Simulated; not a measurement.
# AlHO (triplet): from Hartree-Fock to the top rungs, 6-31G

How much of the correlation energy of AlHO (triplet) does each wave-function method recover here?

Computed with an electronic-structure code, Gaussian basis. Level: 6-31G, core rule «outside noble gas», up to 6 orbitals frozen.

The runs, in order: UHF; CCSD(T) on ROHF; CCSD(T) on UHF; BCCD(T) on ROHF; CISD; CCSDT(Q) on ROHF; CCSDT(Q) on UHF; CISDTQ; CCSDTQ on ROHF; CCSDTQ on UHF.

14 further runs of the same task are left out: 6 for a known fault of the program, 2 that didn't finish, 6 set aside as unsound or not needed.

### Step 1. What is computed

The geometry is a PBE0/def2-TZVP stationary point (not a proven minimum) of the parent state, kept for this charge and spin.

3 atoms, charge 0, spin multiplicity 3.

Atoms are counted from 1 here; the program's logs count them from 0.

Bond lengths: Al1–O2 1.594 Å, Al1–H3 1.568 Å. Angles: O2–Al1–H3 180.0°.

In the tables R marks a restricted open-shell determinant and U an unrestricted one; energies count from the table's Hartree-Fock row.

### Step 2. UHF

File in.yaml:

```yaml
crystal:
  periodic: [false, false, false]
  atoms:
    - {symbol: Al, position_ang: [0.000000, 0.000000, 0.008471]}
    - {symbol: O, position_ang: [0.000000, 0.000000, -1.585277]}
    - {symbol: H, position_ang: [0.000000, 0.000000, 1.576806]}
basis:
  gaussian: {orbitals: 6-31G}
magnetization: {spin_polarized: true, initial_magnetization: 2}
hamiltonian: {xc: hf}
output: {orbitals: {seedname: orbitals}}
```

Launch:

```bash
$ dft run in.yaml --threads 1 --pin off --events-out ev --progress --plain --max-ram 2393MiB
```

The program printed:

```text
Functional definition: HF
  name "HF"
  cite "Fock, Z. Phys. 61, 126 (1930) doi:10.1007/BF01340294"
  parent pbe
  exchange = exact_x
  correlation = 0
248 factors; integrals over basis functions are off by at most 1.1e-4 eV
mean field evaluation 1: about -8623.9700 eV, gradient 2.7e1 eV
mean field evaluation 2: about -8623.9815 eV, gradient 2.7e1 eV
mean field evaluation 4: about -8629.0050 eV, gradient 4.4e0 eV
mean field evaluation 8: about -8629.5021 eV, gradient 1.2e-1 eV
mean field evaluation 16: about -8629.5793 eV, gradient 5.7e-1 eV
mean field evaluation 32: about -8629.0449 eV, gradient 5.8e0 eV
mean field evaluation 64: about -8630.0543 eV, gradient 3.5e0 eV
mean field evaluation 96: about -8630.2631 eV, gradient 4.5e-1 eV
mean field evaluation 128: about -8630.3308 eV, gradient 5.3e-1 eV
mean field evaluation 160: about -8621.4152 eV, gradient 1.8e1 eV
mean field evaluation 192: about -8629.9723 eV, gradient 3.3e0 eV
mean field evaluation 224: about -8630.0019 eV, gradient 1.7e-1 eV
mean field evaluation 256: about -8630.2823 eV, gradient 3.6e-1 eV
mean field evaluation 288: about -8629.4890 eV, gradient 3.8e-1 eV
mean field evaluation 320: about -8629.2189 eV, gradient 7.4e-1 eV
mean field -8630.40074981 eV, -317.1613776599 hartree, gradient 1.2e-5 eV, S^2 2.022512; 10 other end points of the search recorded, 0 dependent functions left out
reference -8630.40074981 eV, -317.1613776599 hartree; 12, 10 occupied and 12, 14 virtual orbitals, 248 factors
Total energy: -8630.40074981 eV, -317.1613776599 hartree
```

Run time: 1.1 s. Hardware: 1 thread of AMD EPYC 7R43, shared host.

From the report: ⟨S²⟩ of the determinant 2.023 (pure triplet: 2.00).

### Step 3. CCSD(T) on ROHF

Edit in.yaml of step 2 so:

```diff
@@ -8,4 +8,3 @@
   gaussian: {orbitals: 6-31G}
-magnetization: {spin_polarized: true, initial_magnetization: 2}
-hamiltonian: {xc: hf}
-output: {orbitals: {seedname: orbitals}}
+magnetization: {spin_polarized: false, initial_magnetization: 2}
+correlation: {method: ccsd_t, electrons: outside_noble_gas}
```

Same command.

The program printed (excerpt; [...] marks lines left out):

```text
Functional definition: HF
  name "HF"
  cite "Fock, Z. Phys. 61, 126 (1930) doi:10.1007/BF01340294"
  parent pbe
[...]
248 factors; integrals over basis functions are off by at most 1.1e-4 eV
[...]
mean field -8630.32835144 eV, -317.1587170687 hartree, gradient 4.7e-6 eV, S^2 2.000000; 25 other end points of the search recorded, 0 dependent functions left out
[...]
determinant -8630.32835144 eV, -317.1587170687 hartree, with singles and doubles -8633.88055525 eV, -317.2892581512 hartree
determinant -8630.25436721 eV, -317.1559981983 hartree, with singles and doubles -8633.94996916 eV, -317.2918090653 hartree
determinant -8630.17569548 eV, -317.1531070655 hartree, with singles and doubles -8633.76944193 eV, -317.2851748118 hartree
determinant -8629.88407638 eV, -317.1423902615 hartree, with singles and doubles -8633.41404036 eV, -317.2721140450 hartree
[...]
determinant -8630.32835144 eV, -317.1587170687 hartree, with singles and doubles -8633.94433301 eV, -317.2916019403 hartree
determinant -8630.25436721 eV, -317.1559981983 hartree, with singles and doubles -8633.95242189 eV, -317.2918992012 hartree
determinant -8630.17569548 eV, -317.1531070655 hartree, with singles and doubles -8633.80206788 eV, -317.2863737934 hartree
determinant -8629.88407638 eV, -317.1423902615 hartree, with singles and doubles -8633.42023212 eV, -317.2723415881 hartree
6 core orbitals not correlated: weight in the atoms' cores, before any rotation towards them, 1.000 or more for the frozen orbitals, at most 0.000 for the correlated occupied ones
reference -8630.25436721 eV, -317.1559981983 hartree; 6, 4 occupied and 12, 14 virtual orbitals, 248 factors
second order -3.16411174 eV of doubles, -0.05746444 eV of singles
cycle   1  -3.69805731 eV  change   -2.6e-6 eV  update   2.8e-6
perturbative correction -0.07980821 eV, -0.0029328975 hartree
Total energy: -8634.03223273 eV, -317.2948321956 hartree
```

Run time: 2.8 s. Hardware: 1 thread of AMD EPYC 7R43, shared host.

From the report: correlation -3.7779 eV; T1 0.026; largest double amplitude 0.06.

### Step 4. CCSD(T) on UHF

Edit in.yaml of step 3 so:

```diff
@@ -8,3 +8,3 @@
   gaussian: {orbitals: 6-31G}
-magnetization: {spin_polarized: false, initial_magnetization: 2}
+magnetization: {spin_polarized: true, initial_magnetization: 2}
 correlation: {method: ccsd_t, electrons: outside_noble_gas}
```

Launched as before.

The program printed (excerpt; [...] marks lines left out):

```text
Functional definition: HF
  name "HF"
  cite "Fock, Z. Phys. 61, 126 (1930) doi:10.1007/BF01340294"
  parent pbe
[...]
248 factors; integrals over basis functions are off by at most 1.1e-4 eV
[...]
mean field -8630.40074981 eV, -317.1613776599 hartree, gradient 2.8e-6 eV, S^2 2.022512; 24 other end points of the search recorded, 0 dependent functions left out
determinant -8630.40074981 eV, -317.1613776599 hartree, with singles and doubles -8633.92303959 eV, -317.2908194217 hartree
determinant -8630.36490221 eV, -317.1600602846 hartree, with singles and doubles -8633.95501950 eV, -317.2919946619 hartree
determinant -8630.28924267 eV, -317.1572798481 hartree, with singles and doubles -8633.77106751 eV, -317.2852345507 hartree
determinant -8630.00549149 eV, -317.1468521844 hartree, with singles and doubles -8633.41461889 eV, -317.2721353056 hartree
[...]
determinant -8630.40074981 eV, -317.1613776599 hartree, with singles and doubles -8633.95096146 eV, -317.2918455315 hartree
determinant -8630.36490221 eV, -317.1600602846 hartree, with singles and doubles -8633.95730520 eV, -317.2920786598 hartree
determinant -8630.28924267 eV, -317.1572798481 hartree, with singles and doubles -8633.80308855 eV, -317.2864113025 hartree
determinant -8630.00549149 eV, -317.1468521844 hartree, with singles and doubles -8633.42161528 eV, -317.2723924182 hartree
6 core orbitals not correlated: weight in the atoms' cores, before any rotation towards them, 1.000 or more for the frozen orbitals, at most 0.000 for the correlated occupied ones
reference -8630.36490221 eV, -317.1600602846 hartree; 6, 4 occupied and 12, 14 virtual orbitals, 248 factors
second order -3.12458853 eV of doubles, -0.00000000 eV of singles
cycle   1  -3.59240553 eV  change   -2.5e-6 eV  update   2.2e-6
perturbative correction -0.07488571 eV, -0.0027519990 hartree
Total energy: -8634.03219344 eV, -317.2948307518 hartree
```

It took 2.3 s on 1 thread of AMD EPYC 7R43, shared host.

From the report: ⟨S²⟩ of the determinant 2.013 (pure triplet: 2.00); correlation -3.6673 eV; T1 0.021; largest double amplitude 0.06.

### Step 5. BCCD(T) on ROHF

Edit in.yaml of step 4 so:

```diff
@@ -8,3 +8,3 @@
   gaussian: {orbitals: 6-31G}
-magnetization: {spin_polarized: true, initial_magnetization: 2}
-correlation: {method: ccsd_t, electrons: outside_noble_gas}
+magnetization: {spin_polarized: false, initial_magnetization: 2}
+correlation: {method: bccd_t, electrons: outside_noble_gas}
```

Launched as before.

The program printed (excerpt; [...] marks lines left out):

```text
Functional definition: HF
  name "HF"
  cite "Fock, Z. Phys. 61, 126 (1930) doi:10.1007/BF01340294"
  parent pbe
[...]
248 factors; integrals over basis functions are off by at most 1.1e-4 eV
[...]
mean field -8630.32835144 eV, -317.1587170687 hartree, gradient 4.7e-6 eV, S^2 2.000000; 25 other end points of the search recorded, 0 dependent functions left out
[...]
determinant -8630.32835144 eV, -317.1587170687 hartree, with singles and doubles -8633.88055525 eV, -317.2892581512 hartree
determinant -8630.25436721 eV, -317.1559981983 hartree, with singles and doubles -8633.94996916 eV, -317.2918090653 hartree
determinant -8630.17569548 eV, -317.1531070655 hartree, with singles and doubles -8633.76944193 eV, -317.2851748118 hartree
determinant -8629.88407638 eV, -317.1423902615 hartree, with singles and doubles -8633.41404036 eV, -317.2721140450 hartree
[...]
determinant -8630.25436721 eV, -317.1559981983 hartree, with singles and doubles -8633.95242189 eV, -317.2918992012 hartree
determinant -8630.17569548 eV, -317.1531070655 hartree, with singles and doubles -8633.80206788 eV, -317.2863737934 hartree
determinant -8629.88407638 eV, -317.1423902615 hartree, with singles and doubles -8633.42023212 eV, -317.2723415881 hartree
6 core orbitals not correlated: weight in the atoms' cores, before any rotation towards them, 1.000 or more for the frozen orbitals, at most 0.000 for the correlated occupied ones
reference -8630.25436721 eV, -317.1559981983 hartree; 6, 4 occupied and 12, 14 virtual orbitals, 248 factors
second order -3.16411174 eV of doubles, -0.05746444 eV of singles
cycle   1  -3.68526171 eV  change    1.3e-2 eV  update   1.2e-2
[...]
cycle  11  -3.68206841 eV  change   -1.9e-6 eV  update   6.2e-6
perturbative correction -0.09685894 eV, -0.0035595005 hartree
Total energy: -8634.03329456 eV, -317.2948712170 hartree
```

Run time: 2.6 s. Hardware: 1 thread of AMD EPYC 7R43, shared host.

From the report: correlation -3.7789 eV; largest double amplitude 0.06.

### Step 6. CISD

Edit in.yaml of step 5 so:

```diff
@@ -9,2 +9,2 @@
 magnetization: {spin_polarized: false, initial_magnetization: 2}
-correlation: {method: bccd_t, electrons: outside_noble_gas}
+correlation: {active_space: {ras: {orbitals: [4, 2, 12], electrons: 10, max_holes: 2, max_particles: 2}, fixed_orbitals: true}}
```

The command is unchanged.

The program printed (excerpt; [...] marks lines left out):

```text
Functional definition: HF
  name "HF"
  cite "Fock, Z. Phys. 61, 126 (1930) doi:10.1007/BF01340294"
  parent pbe
[...]
248 factors; integrals over basis functions are off by at most 1.1e-4 eV
[...]
mean field -8630.32835144 eV, -317.1587170687 hartree, gradient 4.7e-6 eV, S^2 2.000000; 25 other end points of the search recorded, 0 dependent functions left out
reference -8630.32835144 eV, -317.1587170687 hartree; 12, 10 occupied and 12, 14 virtual orbitals, 248 factors
state -8633.71554409 eV, -317.2831941028 hartree
Total energy: -8633.71554409 eV, -317.2831941028 hartree
```

It took 1.3 s on 1 thread of AMD EPYC 7R43, shared host.

From the report: 11,348 determinants.

### Step 7. CCSDT(Q) on ROHF

Edit in.yaml of step 6 so:

```diff
@@ -9,2 +9,2 @@
 magnetization: {spin_polarized: false, initial_magnetization: 2}
-correlation: {active_space: {ras: {orbitals: [4, 2, 12], electrons: 10, max_holes: 2, max_particles: 2}, fixed_orbitals: true}}
+correlation: {method: ccsdt_q, electrons: outside_noble_gas}
```

Same command.

The program printed (excerpt; [...] marks lines left out):

```text
Functional definition: HF
  name "HF"
  cite "Fock, Z. Phys. 61, 126 (1930) doi:10.1007/BF01340294"
  parent pbe
[...]
445 factors; integrals over basis functions are off by at most 5.4e-8 eV
[...]
mean field -8630.32850328 eV, -317.1587226488 hartree, gradient 3.9e-6 eV, S^2 2.000000; 25 other end points of the search recorded, 0 dependent functions left out
[...]
determinant -8630.32850328 eV, -317.1587226488 hartree, with singles and doubles -8633.88075040 eV, -317.2892653226 hartree
determinant -8630.25452093 eV, -317.1560038475 hartree, with singles and doubles -8633.95016352 eV, -317.2918162076 hartree
determinant -8630.17584609 eV, -317.1531126006 hartree, with singles and doubles -8633.76963379 eV, -317.2851818624 hartree
determinant -8629.88423148 eV, -317.1423959614 hartree, with singles and doubles -8633.41423582 eV, -317.2721212280 hartree
[...]
determinant -8630.25452093 eV, -317.1560038475 hartree, with singles and doubles -8633.95261622 eV, -317.2919063428 hartree
determinant -8630.17584609 eV, -317.1531126006 hartree, with singles and doubles -8633.80225894 eV, -317.2863808147 hartree
determinant -8629.88423148 eV, -317.1423959614 hartree, with singles and doubles -8633.42042755 eV, -317.2723487698 hartree
6 core orbitals not correlated: weight in the atoms' cores, before any rotation towards them, 1.000 or more for the frozen orbitals, at most 0.000 for the correlated occupied ones
reference -8630.25452093 eV, -317.1560038475 hartree; 6, 4 occupied and 12, 14 virtual orbitals, 445 factors
second order -3.16416584 eV of doubles, -0.05746331 eV of singles
cycle   1  -3.43486436 eV  change   -2.1e-1 eV  update   8.4e-2
[...]
cycle  29  -3.79388228 eV  change   -7.3e-7 eV  update   6.1e-7
perturbative correction -0.00678196 eV, -0.0002492325 hartree
Total energy: -8634.05518517 eV, -317.2956756820 hartree
```

Wall time 6 s (1 thread of AMD EPYC 7R43, shared host).

From the report: correlation -3.8007 eV; T1 0.025; largest double amplitude 0.08.

(Continued in part 2 of 2.)
